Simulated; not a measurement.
# AlCl2Me (CH₃AlCl₂): trial inputs and their diagnosis

2 inputs were typed for AlCl2Me (CH₃AlCl₂). Each is run as it stands; the log then has to tell whether the result can be used.

Method: the settings change from run to run; program: unnamed code, Gaussian basis.

## 1. The geometry

The geometry comes from an earlier relaxation with PBE0-D4/def2-SVP; it is a stationary point, not always the lowest conformer.

7 atoms, charge 0, spin multiplicity 1.

Atoms are counted from 1 here; the program's logs count them from 0.

Bond lengths: Al1–Cl2 2.099 Å, Al1–Cl3 2.099 Å, Al1–C4 1.931 Å, C4–H5 1.103 Å, C4–H6 1.100 Å, C4–H7 1.101 Å. Angles: Cl2–Al1–Cl3 116.1°, Cl2–Al1–C4 121.8°, Cl3–Al1–C4 122.1°, Al1–C4–H5 109.7°, Al1–C4–H6 111.7°, Al1–C4–H7 111.4°, H5–C4–H6 107.6°, H5–C4–H7 107.3°, H6–C4–H7 109.0°.

## 2. Attempt 1

File in.yaml:

```yaml
crystal:
  periodic: [false, false, false]
  atoms:
    - {symbol: Al, position_ang: [0.481546, 0.893588, 0.078120]}
    - {symbol: Cl, position_ang: [2.623751, 0.942662, 0.006385]}
    - {symbol: Cl, position_ang: [-0.503498, 2.663034, -0.048069]}
    - {symbol: C, position_ang: [-0.531565, -1.206518, -0.967988]}
    - {symbol: H, position_ang: [-0.581565, -1.206518, -1.017988]}
    - {symbol: H, position_ang: [-1.569656, -0.766054, 0.401711]}
    - {symbol: H, position_ang: [0.026380, -1.610647, 0.608283]}
basis:
  gaussian: {orbitals: def2-SVPD}
magnetization: {spin_polarized: true, initial_magnetization: 2}
hamiltonian: {xc: {name: r2SCAN0}, dispersion: d3bjatm}
scf: {omitted_lower_state_checks: [starts]}
```

Started as:

```bash
dft run in.yaml --threads 4 --pin off --events-out ev --progress --plain --max-ram 3916MiB
```

Output:

```text
Functional definition: r2SCAN0
  name "r2SCAN0"
  cite "Bursch, Neugebauer, Ehlert & Grimme, J. Chem. Phys. 156, 134105 (2022) doi:10.1063/5.0086040"
  cite "Furness, Kaplan, Ning, Perdew & Sun, J. Phys. Chem. Lett. 11, 8208 (2020) doi:10.1021/acs.jpclett.0c02405"
  cite "Furness, Kaplan, Ning, Perdew & Sun, J. Phys. Chem. Lett. 11, 9248 (2020) doi:10.1021/acs.jpclett.0c03077"
  parent r2scan
  parameter a = 0.25
  parameter k0 = 0.174
  parameter k1 = 0.065
  parameter a1 = 4.9479
  exchange = (1 - a)*r2scan_x(k0 = k0, k1 = k1, a1 = a1) + a*exact_x
  correlation = r2scan_c
these checks for a lower state are left out or cut short: starts
1135 factors; integrals over basis functions are off by at most 6.6e-4 eV
mean field evaluation 1: about -31779.7886 eV, gradient 1.0e2 eV
mean field evaluation 2: about -31592.7255 eV, gradient 9.4e1 eV
mean field evaluation 4: about -31672.8456 eV, gradient 1.3e2 eV
mean field evaluation 8: about -31838.8901 eV, gradient 1.2e1 eV
mean field evaluation 16: about -31840.6535 eV, gradient 1.5e-4 eV
mean field -31840.65353345 eV, -1170.1224349843 hartree, gradient 2.8e-5 eV, S^2 2.472729; 0 other end points of the search recorded, 0 dependent functions left out
reference -31840.65356070 eV, -1170.1224359858 hartree; 29, 27 occupied and 93, 95 virtual orbitals, 1135 factors
Total energy: -31840.72364989 eV, -1170.1250117159 hartree
Checks for a lower state left out: starts
```

It took 7 s on 4 threads of Arm Neoverse V2, shared host.

What is wrong: It ended without an error, which proves nothing about the input. One atom was put on top of another. The shortest distance is 0.07 Å (C4–H5), against 1.10 Å in the relaxed molecule. It also asks for charge 0 and multiplicity 3, another species or state than the molecule above. Its coordinates are also moved off the relaxed structure (shortest distance 0.07 Å, against 1.10 Å), and have to be restored too. Its energy is no property of the relaxed molecule. Cure: restore the atom's position, and set charge and spin to those of the species named.

## 3. Attempt 2

File in.yaml:

```yaml
crystal:
  periodic: [false, false, false]
  atoms:
    - {symbol: Al, position_ang: [0.473868, 0.828809, 0.006559]}
    - {symbol: Cl, position_ang: [2.571829, 0.898576, 0.027930]}
    - {symbol: Cl, position_ang: [-0.512409, 2.681034, -0.046199]}
    - {symbol: C, position_ang: [-0.488906, -0.844950, 0.013410]}
    - {symbol: H, position_ang: [-0.576095, -1.228531, -1.017025]}
    - {symbol: H, position_ang: [-1.507896, -0.725704, 0.411566]}
    - {symbol: H, position_ang: [0.039618, -1.609225, 0.603759]}
basis:
  gaussian: {orbitals: "6-31G*"}
hamiltonian: {xc: {name: HF}}
correlation: {method: mp2, frozen_orbitals: {Al: 0}}
accuracy: high
output: {forces: true}
```

Same command.

Output:

```text
Functional definition: HF
  name "HF"
  cite "Fock, Z. Phys. 61, 126 (1930) doi:10.1007/BF01340294"
  parent pbe
  exchange = exact_x
  correlation = 0
Error: "frozen_orbitals" has no count for Cl
```

Wall time 0.1 s (4 threads of Arm Neoverse V2, shared host).

What is wrong: The program refused the input. Frozen orbitals are typed for one element alone, and the program wants a count for each. To mend it, leave frozen_orbitals out, or give every element a count that its core really has.

## 4. Summary

```csv
attempt,level,ended,cause,time
1,r2SCAN0/def2-SVPD,converged,one atom was put on top of another,7 s
2,MP2/6-31G*,refused,"frozen orbitals are typed for one element alone, and the program wants a count for each",0.1 s
```

In words: 1 converged, 1 refused. A refusal costs next to no computing time. The dangerous case is the input that converges on a wrong geometry, charge, spin, basis or grid: often only a look at the input shows it.
